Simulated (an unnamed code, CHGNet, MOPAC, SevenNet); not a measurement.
**Zinc-blende InAs, elastic constant C11**

Reference value: 83.3 GPa (measured, temperature not stated, not corrected to a static lattice; as tabulated in Oses et al. (2018), arXiv:1811.08464).

**Question.** What do PM7 semi-empirical Hartree-Fock (MOPAC), CHGNet 0.3.0, SevenNet-0, SevenNet-l3i5, LDA, PBE, PBEsol, r²SCAN, r²SCANh give, and how far is each from the reference?

**Answer.** 
| level (code) | value (GPa) | cell (Å³/atom) | difference (%) |
|---|---|---|---|
| PM7 semi-empirical Hartree-Fock (MOPAC) (MOPAC) | 105 | 27.83 | +26 |
| CHGNet 0.3.0 (CHGNet) | 42.8 | 29.60 | -49 |
| SevenNet-0 (SevenNet) | 58.5 | 29.66 | -30 |
| SevenNet-l3i5 (SevenNet) | 70.7 | 29.67 | -15.1 |
| LDA (unnamed code) | 84.5 | 27.35 | +1.4 |
| PBE (unnamed code) | 70.8 | 29.59 | -15.0 |
| PBEsol (unnamed code) | 78.7 | 28.20 | -5.5 |
| r²SCAN (unnamed code) | 82.7 | 28.49 | -0.7 |
| r²SCANh (unnamed code) | 87.0 | 28.24 | +4.4 |

The reference's temperature isn't stated, so close values are not ranked against it. Off by more than 25 % (a bound picked here): PM7 semi-empirical Hartree-Fock (MOPAC) (+26 %), CHGNet 0.3.0 (-49 %), SevenNet-0 (-30 %).

The measured value isn't corrected to a static lattice, so vibrations enter the comparison. A static lattice is as a rule stiffer than a warm one, by over a tenth in soft solids.  PM7 semi-empirical Hartree-Fock (MOPAC): the method was fitted mainly to molecules. PM7 semi-empirical Hartree-Fock (MOPAC): the run uses a supercell at the zone centre in place of a k mesh. LDA, PBE, PBEsol: the solid has no gap at this level, which affects its response. Each level is taken at its own relaxed cell. Cutoffs and k meshes differ between the levels. The unnamed code's density-functional and Hartree–Fock values are scalar-relativistic unless marked +SOC, with PAW data made under PBE.

Machine-learned potentials (CHGNet 0.3.0, SevenNet-0, SevenNet-l3i5) are trained on DFT data, which may include these solids.

Differences are worked out from the printed values.

The unnamed code is a first-principles code.
